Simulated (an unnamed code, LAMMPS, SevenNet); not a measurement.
**Ladder of methods for the elastic constant C11 of fcc Pd**

Reference value: 234 GPa (measured, 0 K, extrapolated to 0 K; zero-point effects included; as tabulated in Malica and Corso (2021), arXiv:2109.00459).

| level (code) | value (GPa) | cell (Å³/atom) | difference (%) |
|---|---|---|---|
| Morse jacobson2022 (LAMMPS) | 244 | 14.61 | +4.3 |
| SevenNet-0 | 193 | 15.47 | -17.5 |
| LDA (unnamed code) | 271 | 14.15 | +15.8 |
| PBE (unnamed code) | 199 | 15.33 | -15.0 |
| r²SCAN (unnamed code) | 213 | 14.93 | -9.0 |

Leaving aside Morse jacobson2022 (fitted to the metal's lattice constant, cohesive energy and bulk modulus): Once the reference is moved by up to 3.3 % (a margin picked here for doubts on the reference and the settings, and for temperature and zero-point motion) and values within 1.7 % count as equal, the nearest can be r²SCAN (-9.0 %) or LDA (+15.8 %). No level but Morse jacobson2022 lands within 5 %.

The measured value isn't corrected to a static lattice, so vibrations enter the comparison. The crystal itself was run without spin with r²SCAN; a magnetic state was not tried in these runs. Each level is taken at its own relaxed cell. Cutoffs differ between the levels. The unnamed code's density-functional and Hartree–Fock values are scalar-relativistic unless marked +SOC, with PAW data made under PBE.

Empirical potentials (Morse jacobson2022) are fitted to chosen data: where that held the value shown, agreement is built in, and what lay outside the fit can be far off. Machine-learned potentials (SevenNet-0) are trained on DFT data: a solid inside that data is no test of them.

Differences are worked out from the printed values.

The unnamed code is a first-principles code.
